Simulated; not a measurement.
# AlBH (quartet): one geometry, many settings

What do other methods and options give for AlBH (quartet) at this geometry, and how long do they take?

Computed with an electronic-structure code, Gaussian basis. Level: the settings change from run to run.

21 further runs of the same task are left out: 4 for a known fault of the program, 6 that didn't finish, 11 set aside as unsound or not needed. Runs told in other sessions of the task aren't counted.

## (1) The system

The geometry is a PBE0/def2-TZVP stationary point (not a proven minimum) of the parent state, kept for this charge and spin.

3 atoms, charge 0, spin multiplicity 4.

Atoms are counted from 1 here; the program's logs count them from 0.

Bond lengths: B1–Al2 2.077 Å, Al2–H3 1.601 Å. Angles: B1–Al2–H3 125.0°.

## (2) CASSCF(3,5)/cc-pVDZ

Input file in.yaml:

```yaml
crystal:
  periodic: [false, false, false]
  atoms:
    - {symbol: B, position_ang: [0.000000, -0.138799, 1.515922]}
    - {symbol: Al, position_ang: [0.000000, 0.096806, -0.547327]}
    - {symbol: H, position_ang: [0.000000, -1.102664, -1.608146]}
basis:
  gaussian: {orbitals: cc-pVDZ, fitting: {mean_field: def2-universal-jkfit}}
magnetization: {spin_polarized: false, initial_magnetization: 3}
correlation: {active_space: {window: {electrons: 3, orbitals: 5}}}
```

The run is started by

```bash
> dft run in.yaml --threads 1 --pin off --events-out ev --progress --plain --max-ram 2393MiB
```

The program printed:

```text
Functional definition: HF
  name "HF"
  cite "Fock, Z. Phys. 61, 126 (1930) doi:10.1007/BF01340294"
  parent pbe
  exchange = exact_x
  correlation = 0
221 factors; integrals over basis functions are off by at most 4.0e-1 eV
mean field evaluation 1: about -7264.4780 eV, gradient 7.3e0 eV
mean field evaluation 2: about -7265.4516 eV, gradient 3.2e0 eV
mean field evaluation 4: about -7265.8440 eV, gradient 1.1e0 eV
mean field evaluation 8: about -7265.9787 eV, gradient 1.6e-1 eV
mean field evaluation 16: about -7265.3097 eV, gradient 5.2e-1 eV
mean field evaluation 32: about -7265.9742 eV, gradient 5.4e-1 eV
mean field -7265.98025455 eV, -267.0198492962 hartree, gradient 3.1e-6 eV, S^2 3.750000; 8 other end points of the search recorded, 0 dependent functions left out
reference -7265.98025455 eV, -267.0198492962 hartree; 11, 8 occupied and 26, 29 virtual orbitals, 221 factors
state -7266.12572559 eV, -267.0251952583 hartree
Total energy: -7266.12572559 eV, -267.0251952583 hartree
```

Wall time 0.45 s (1 thread of Arm Neoverse V1, shared host).

From the report: 10 determinants; active occupations 1.00, 0.98, 0.98, 0.02, 0.02.

## (3) MP2 on ROHF/cc-pVDZ

Input file in.yaml:

```yaml
crystal:
  periodic: [false, false, false]
  atoms:
    - {symbol: B, position_ang: [0.000000, -0.138799, 1.515922]}
    - {symbol: Al, position_ang: [0.000000, 0.096806, -0.547327]}
    - {symbol: H, position_ang: [0.000000, -1.102664, -1.608146]}
basis:
  gaussian: {orbitals: cc-pVDZ}
magnetization: {spin_polarized: false, initial_magnetization: 3}
correlation: {method: mp2, electrons: outside_noble_gas}
output: {forces: true}
```

Launched as before.

The program printed, cut to the lines that bear on the results:

```text
Functional definition: HF
  name "HF"
  cite "Fock, Z. Phys. 61, 126 (1930) doi:10.1007/BF01340294"
  parent pbe
[...]
357 factors; integrals over basis functions are off by at most 1.1e-3 eV
[...]
mean field -7265.98037951 eV, -267.0198538886 hartree, gradient 2.1e-6 eV, S^2 3.750000; 8 other end points of the search recorded, 0 dependent functions left out
[...]
6 core orbitals not correlated: weight in the atoms' cores, before any rotation towards them, 1.000 or more for the frozen orbitals, at most 0.000 for the correlated occupied ones
reference -7265.98037951 eV, -267.0198538886 hartree; 5, 2 occupied and 26, 29 virtual orbitals, 357 factors
second order -2.30351288 eV of doubles, -0.04634238 eV of singles
[...]
Total energy: -7268.33023477 eV, -267.1062094767 hartree
Atom 0 at     0.000000    -0.138799     1.515922 Å, force    -0.000000     0.239364    -0.590868 eV/Å
Atom 1 at     0.000000     0.096806    -0.547327 Å, force     0.000000    -0.573948     0.590637 eV/Å
Atom 2 at     0.000000    -1.102664    -1.608146 Å, force     0.000000     0.334584     0.000231 eV/Å
Dipole moment:    -0.000000     0.061344    -0.225798 e Å
```

Wall time 0.78 s (1 thread of Arm Neoverse V1, shared host).

## (4) CISD/aug-cc-pVDZ

in.yaml, as its differences from that of step 3:

```diff
@@ -7,5 +7,4 @@
 basis:
-  gaussian: {orbitals: cc-pVDZ}
+  gaussian: {orbitals: aug-cc-pVDZ}
 magnetization: {spin_polarized: false, initial_magnetization: 3}
-correlation: {method: mp2, electrons: outside_noble_gas}
-output: {forces: true}
+correlation: {active_space: {ras: {orbitals: [2, 3, 48], electrons: 7, max_holes: 2, max_particles: 2}, fixed_orbitals: true}}
```

Launched as before.

The program printed:

```text
Functional definition: HF
  name "HF"
  cite "Fock, Z. Phys. 61, 126 (1930) doi:10.1007/BF01340294"
  parent pbe
  exchange = exact_x
  correlation = 0
586 factors; integrals over basis functions are off by at most 4.4e-4 eV
mean field evaluation 1: about -7264.3234 eV, gradient 7.8e0 eV
mean field evaluation 2: about -7264.3241 eV, gradient 7.8e0 eV
mean field evaluation 4: about -7265.6957 eV, gradient 2.2e0 eV
mean field evaluation 8: about -7265.9935 eV, gradient 4.1e-1 eV
mean field evaluation 16: about -7266.0052 eV, gradient 1.5e-6 eV
mean field evaluation 32: about -7265.2759 eV, gradient 1.6e-1 eV
mean field -7266.00521747 eV, -267.0207666667 hartree, gradient 1.5e-6 eV, S^2 3.750000; 6 other end points of the search recorded, 0 dependent functions left out
reference -7266.00521747 eV, -267.0207666667 hartree; 11, 8 occupied and 48, 51 virtual orbitals, 586 factors
state -7269.18745536 eV, -267.1377117524 hartree
Total energy: -7269.18745536 eV, -267.1377117524 hartree
```

It took 5.5 s on 1 thread of Arm Neoverse V1, shared host.

From the report: 66,453 determinants.

## (5) CCSD on UHF/def2-SVPD

Input file in.yaml:

```yaml
crystal:
  periodic: [false, false, false]
  atoms:
    - {symbol: B, position_ang: [0.000000, -0.138799, 1.515922]}
    - {symbol: Al, position_ang: [0.000000, 0.096806, -0.547327]}
    - {symbol: H, position_ang: [0.000000, -1.102664, -1.608146]}
basis:
  gaussian: {orbitals: def2-SVPD}
magnetization: {spin_polarized: true, initial_magnetization: 3}
correlation: {method: ccsd, electrons: outside_noble_gas}
scf: {lower_state_search: off}
output: {forces: true}
```

Launched as before.

The program printed, cut to the lines that bear on the results:

```text
Functional definition: HF
  name "HF"
  cite "Fock, Z. Phys. 61, 126 (1930) doi:10.1007/BF01340294"
  parent pbe
[...]
490 factors; integrals over basis functions are off by at most 1.1e-3 eV
[...]
mean field -7263.33268468 eV, -266.9225528983 hartree, gradient 4.7e-6 eV, S^2 3.779039; 0 other end points of the search recorded, 0 dependent functions left out
6 core orbitals not correlated: weight in the atoms' cores, before any rotation towards them, 1.000 or more for the frozen orbitals, at most 0.000 for the correlated occupied ones
reference -7263.33268468 eV, -266.9225528983 hartree; 5, 2 occupied and 41, 44 virtual orbitals, 490 factors
second order -2.33178024 eV of doubles, -0.00000000 eV of singles
cycle   1  -2.84389857 eV  change   -5.1e-1 eV  update   7.8e-2
[...]
cycle  21  -3.21229046 eV  change   -4.3e-8 eV  update   1.9e-7
[...]
Total energy: -7266.54497514 eV, -267.0406023955 hartree
Atom 0 at     0.000000    -0.138799     1.515922 Å, force     0.000000     0.297088    -0.736968 eV/Å
Atom 1 at     0.000000     0.096806    -0.547327 Å, force    -0.000000    -0.649392     0.791659 eV/Å
Atom 2 at     0.000000    -1.102664    -1.608146 Å, force    -0.000000     0.352304    -0.054691 eV/Å
Dipole moment:     0.000000     0.081447    -0.272909 e Å
Checks for a lower state left out: starts, cluster_reference, orbital_swaps, neighbouring_geometries, increment
```

Wall time 3.2 s (1 thread of Arm Neoverse V1, shared host).

From the report: ⟨S²⟩ of the determinant 3.779 (pure quartet: 3.75); correlation -3.2123 eV; T1 0.061; largest double amplitude 0.08.

## (6) HF (ROHF)/def2-SVP

Input file in.yaml:

```yaml
crystal:
  periodic: [false, false, false]
  atoms:
    - {symbol: B, position_ang: [0.000000, -0.138799, 1.515922]}
    - {symbol: Al, position_ang: [0.000000, 0.096806, -0.547327]}
    - {symbol: H, position_ang: [0.000000, -1.102664, -1.608146]}
basis:
  gaussian: {orbitals: def2-SVP, fitting: {mean_field: def2-universal-jkfit}}
magnetization: {spin_polarized: false, initial_magnetization: 3}
hamiltonian: {xc: hf}
scf: {lower_state_search: full}
output: {orbitals: {seedname: orbitals}}
```

Launched as before.

The program printed:

```text
Functional definition: HF
  name "HF"
  cite "Fock, Z. Phys. 61, 126 (1930) doi:10.1007/BF01340294"
  parent pbe
  exchange = exact_x
  correlation = 0
221 factors; integrals over basis functions are off by at most 4.0e-1 eV
mean field evaluation 1: about -7261.6518 eV, gradient 7.5e0 eV
mean field evaluation 2: about -7262.6294 eV, gradient 3.3e0 eV
mean field evaluation 4: about -7263.0357 eV, gradient 1.2e0 eV
mean field evaluation 8: about -7263.1789 eV, gradient 3.1e-2 eV
mean field evaluation 16: about -7262.9933 eV, gradient 7.7e-1 eV
mean field evaluation 32: about -7262.3378 eV, gradient 2.9e0 eV
mean field evaluation 64: about -7238.5189 eV, gradient 5.0e1 eV
mean field evaluation 96: about -7260.4208 eV, gradient 1.5e1 eV
mean field evaluation 128: about -7263.1789 eV, gradient 3.0e-5 eV
mean field -7263.17893566 eV, -266.9169027260 hartree, gradient 3.0e-5 eV, S^2 3.750000; 8 other end points of the search recorded, 0 dependent functions left out
reference -7263.17893566 eV, -266.9169027260 hartree; 11, 8 occupied and 26, 29 virtual orbitals, 221 factors
Total energy: -7263.17893566 eV, -266.9169027260 hartree
```

Run time: 0.42 s. Hardware: 1 thread of Arm Neoverse V1, shared host.

## (7) NEVPT4(SD)(5,7)/STO-3G

Input file in.yaml:

```yaml
crystal:
  periodic: [false, false, false]
  atoms:
    - {symbol: B, position_ang: [0.000000, -0.138799, 1.515922]}
    - {symbol: Al, position_ang: [0.000000, 0.096806, -0.547327]}
    - {symbol: H, position_ang: [0.000000, -1.102664, -1.608146]}
basis:
  gaussian: {orbitals: STO-3G}
magnetization: {spin_polarized: false, initial_magnetization: 3}
correlation: {method: fic_nevpt4_sd, electrons: valence, active_space: {window: {electrons: 5, orbitals: 7}}}
accuracy: high
```

The command is unchanged.

The program printed:

```text
Functional definition: HF
  name "HF"
  cite "Fock, Z. Phys. 61, 126 (1930) doi:10.1007/BF01340294"
  parent pbe
  exchange = exact_x
  correlation = 0
245 factors; integrals over basis functions are off by at most 5.0e-9 eV
mean field evaluation 1: about -7172.9249 eV, gradient 1.2e1 eV
mean field evaluation 2: about -7172.9321 eV, gradient 1.2e1 eV
mean field evaluation 4: about -7175.1965 eV, gradient 3.3e0 eV
mean field evaluation 8: about -7175.8308 eV, gradient 5.1e-1 eV
mean field evaluation 16: about -7162.5890 eV, gradient 2.5e1 eV
mean field evaluation 32: about -7175.2566 eV, gradient 7.9e-9 eV
mean field evaluation 64: about -7175.8446 eV, gradient 4.8e-8 eV
mean field -7175.84458750 eV, -263.7074246286 hartree, gradient 4.8e-8 eV, S^2 3.750000; 8 other end points of the search recorded, 0 dependent functions left out
reference -7175.84458750 eV, -263.7074246286 hartree; 11, 8 occupied and 4, 7 virtual orbitals, 245 factors
state -7176.92936204 eV, -263.7472893574 hartree
state -7176.92936204 eV, -263.7472893574 hartree; corrected -7177.53596797 eV, -263.7695817143 hartree
Total energy: -7177.53596797 eV, -263.7695817143 hartree
```

Run time: 0.9 s. Hardware: 1 thread of Arm Neoverse V1, shared host.

From the report: 130 determinants; active occupations 1.93, 1.00, 0.98, 0.97, 0.06, 0.03, 0.02.

## (8) CCSDT on ROHF/def2-mTZVP

Input file in.yaml:

```yaml
crystal:
  periodic: [false, false, false]
  atoms:
    - {symbol: B, position_ang: [0.000000, -0.138799, 1.515922]}
    - {symbol: Al, position_ang: [0.000000, 0.096806, -0.547327]}
    - {symbol: H, position_ang: [0.000000, -1.102664, -1.608146]}
basis:
  gaussian: {orbitals: def2-mTZVP}
magnetization: {spin_polarized: false, initial_magnetization: 3}
correlation: {method: ccsdt, electrons: outside_noble_gas}
```

The command is unchanged.

The program printed, cut to the lines that bear on the results:

```text
Functional definition: HF
  name "HF"
  cite "Fock, Z. Phys. 61, 126 (1930) doi:10.1007/BF01340294"
  parent pbe
[...]
710 factors; integrals over basis functions are off by at most 2.1e-7 eV
[...]
mean field -7266.02285474 eV, -267.0214148245 hartree, gradient 3.1e-6 eV, S^2 3.750000; 9 other end points of the search recorded, 0 dependent functions left out
[...]
determinant -7266.02285474 eV, -267.0214148245 hartree, with singles and doubles -7268.80081121 eV, -267.1235028418 hartree
determinant -7265.30239114 eV, -266.9949382754 hartree, with singles and doubles -7267.74155286 eV, -267.0845758153 hartree
determinant -7263.38600230 eV, -266.9245122847 hartree, with singles and doubles -7266.11775264 eV, -267.0249022579 hartree
6 core orbitals not correlated: weight in the atoms' cores, before any rotation towards them, 1.000 or more for the frozen orbitals, at most 0.000 for the correlated occupied ones
reference -7266.02285474 eV, -267.0214148245 hartree; 5, 2 occupied and 33, 36 virtual orbitals, 710 factors
second order -1.97184053 eV of doubles, -0.03766812 eV of singles
cycle   1  -2.42780500 eV  change   -4.2e-1 eV  update   8.0e-2
[...]
cycle  23  -2.95862844 eV  change    1.7e-7 eV  update   5.4e-7
Total energy: -7268.98148318 eV, -267.1301424141 hartree
```

Wall time 8.5 s (1 thread of Arm Neoverse V1, shared host).

From the report: correlation -2.9586 eV; T1 0.080; largest double amplitude 0.11.

## (9) MRCISD+Q(relaxed)(5,4)/STO-3G

in.yaml, as its differences from that of step 8:

```diff
@@ -7,4 +7,5 @@
 basis:
-  gaussian: {orbitals: def2-mTZVP}
+  gaussian: {orbitals: STO-3G}
 magnetization: {spin_polarized: false, initial_magnetization: 3}
-correlation: {method: ccsdt, electrons: outside_noble_gas}
+correlation: {method: fic_mrcisd_q_relaxed, electrons: outside_noble_gas, active_space: {window: {electrons: 5, orbitals: 4}}}
+accuracy: high
```

Same command.

The program printed, cut to the lines that bear on the results:

```text
Functional definition: HF
  name "HF"
  cite "Fock, Z. Phys. 61, 126 (1930) doi:10.1007/BF01340294"
  parent pbe
[...]
245 factors; integrals over basis functions are off by at most 5.0e-9 eV
[...]
mean field -7175.84458750 eV, -263.7074246286 hartree, gradient 4.8e-8 eV, S^2 3.750000; 8 other end points of the search recorded, 0 dependent functions left out
reference -7175.84458750 eV, -263.7074246286 hartree; 11, 8 occupied and 4, 7 virtual orbitals, 245 factors
state -7175.84458750 eV, -263.7074246286 hartree
contracted CI cycle   1: correlation 0.00000000 eV, 0.0000000000 hartree, residual 6.39e0 eV
contracted CI cycle   2: correlation -1.37004444 eV, -0.0503482047 hartree, residual 1.52e0 eV
contracted CI cycle   3: correlation -1.50078763 eV, -0.0551529281 hartree, residual 8.65e-1 eV
contracted CI cycle   4: correlation -1.54198429 eV, -0.0566668775 hartree, residual 6.55e-1 eV
[...]
contracted CI cycle  18: correlation -1.57946851 eV, -0.0580443973 hartree, residual 2.35e-5 eV
contracted CI cycle  19: correlation -1.57946851 eV, -0.0580443973 hartree, residual 9.85e-6 eV
contracted CI cycle  20: correlation -1.57946851 eV, -0.0580443973 hartree, residual 4.20e-6 eV
contracted CI cycle  21: correlation -1.57946851 eV, -0.0580443973 hartree, residual 1.84e-6 eV
contracted CI cycle  22: correlation -1.57946851 eV, -0.0580443973 hartree, residual 9.77e-7 eV
contracted CI cycle  23: correlation -1.57946851 eV, -0.0580443973 hartree, residual 5.47e-7 eV
contracted CI cycle  24: correlation -1.57946851 eV, -0.0580443973 hartree, residual 2.76e-7 eV
contracted CI cycle  25: correlation -1.57946851 eV, -0.0580443973 hartree, residual 1.62e-7 eV
contracted CI cycle  26: correlation -1.57946851 eV, -0.0580443973 hartree, residual 8.34e-8 eV
state -7175.84458750 eV, -263.7074246286 hartree; corrected -7177.61808162 eV, -263.7725993352 hartree
WARN: 1 active orbitals are nearly empty or full. The corrections depend on them more than the energy does, and are more stable in an active space without them
Total energy: -7177.61808162 eV, -263.7725993352 hartree
```

It took 0.6 s on 1 thread of Arm Neoverse V1, shared host.

From the report: 3 determinants; active occupations 2.00, 1.00, 1.00, 1.00. The report marks this result as in doubt.

## (10) CCSD/6-31++G**

Input file in.yaml:

```yaml
crystal:
  periodic: [false, false, false]
  atoms:
    - {symbol: B, position_ang: [0.000000, -0.138799, 1.515922]}
    - {symbol: Al, position_ang: [0.000000, 0.096806, -0.547327]}
    - {symbol: H, position_ang: [0.000000, -1.102664, -1.608146]}
basis:
  gaussian: {orbitals: "6-31++G**"}
magnetization: {spin_polarized: true, initial_magnetization: 3}
hamiltonian: {xc: {name: B3LYP}}
correlation: {method: ccsd, electrons: all}
accuracy: high
scf: {lower_state_search: off}
```

The command is unchanged.

The program printed, cut to the lines that bear on the results:

```text
Functional definition: B3LYP
  name "B3LYP"
  cite "Stephens, Devlin, Chabalowski & Frisch, J. Phys. Chem. 98, 11623 (1994) doi:10.1021/j100096a001"
  cite "Becke, Phys. Rev. A 38, 3098 (1988) doi:10.1103/PhysRevA.38.3098"
  cite "Lee, Yang & Parr, Phys. Rev. B 37, 785 (1988) doi:10.1103/PhysRevB.37.785"
  cite "Vosko, Wilk & Nusair, Can. J. Phys. 58, 1200 (1980) doi:10.1139/p80-159"
[...]
859 factors; integrals over basis functions are off by at most 3.6e-9 eV
[...]
mean field -7283.94281726 eV, -267.6799613005 hartree, gradient 3.5e-8 eV, S^2 3.755862; 0 other end points of the search recorded, 0 dependent functions left out
reference -7265.12513375 eV, -266.9884241866 hartree; 11, 8 occupied and 37, 40 virtual orbitals, 859 factors
second order -3.11568378 eV of doubles, -0.28545227 eV of singles
cycle   1  -3.70641845 eV  change   -3.1e-1 eV  update   6.2e-2
[...]
cycle  30  -3.90095275 eV  change  -8.6e-10 eV  update   1.8e-9
Total energy: -7269.02608650 eV, -267.1317815561 hartree
Checks for a lower state left out: stability, starts, cluster_reference, orbital_swaps, neighbouring_geometries, increment
```

Wall time 7.5 s (1 thread of Arm Neoverse V1, shared host).

From the report: ⟨S²⟩ of the determinant 3.756 (pure quartet: 3.75); correlation -3.9010 eV; T1 0.013; largest double amplitude 0.07. The orbitals are Kohn-Sham ones, so correlation energy and T1 don't compare with those on Hartree-Fock orbitals.

## (11) All runs side by side

 † marks a result that the program doubts.

| level | correlated | functions | energy (eV) | time |
| --- | --- | --- | --- | --- |
| CASSCF(3,5)/cc-pVDZ |  | 37 | -7266.1257 | 0.45 s |
| MP2 on ROHF/cc-pVDZ | outside noble gas | 37 | -7268.3302 | 0.78 s |
| CISD/aug-cc-pVDZ | outside noble gas | 59 | -7269.1875 | 5.5 s |
| CCSD on UHF/def2-SVPD | outside noble gas | 52 | -7266.5450 | 3.2 s |
| HF (ROHF)/def2-SVP |  | 37 | -7263.1789 | 0.42 s |
| NEVPT4(SD)(5,7)/STO-3G | valence | 15 | -7177.5360 | 0.9 s |
| CCSDT on ROHF/def2-mTZVP | outside noble gas | 44 | -7268.9815 | 8.5 s |
| MRCISD+Q(relaxed)(5,4)/STO-3G † | outside noble gas | 15 | -7177.6181 | 0.6 s |
| CCSD/6-31++G** (on B3LYP orbitals) | all | 48 | -7269.0261 | 7.5 s |

## (12) What came out

| quantity | value |
| --- | --- |
| runs | 9 |
| quickest | HF (ROHF)/def2-SVP, 0.42 s |
| slowest | CCSDT on ROHF/def2-mTZVP, 8.5 s |

Total energies in different bases, with other cores or another treatment of relativity can't be set against each other. CCSDT on ROHF/def2-mTZVP took 20 times as long as HF (ROHF)/def2-SVP; the jobs differ in more than the method.
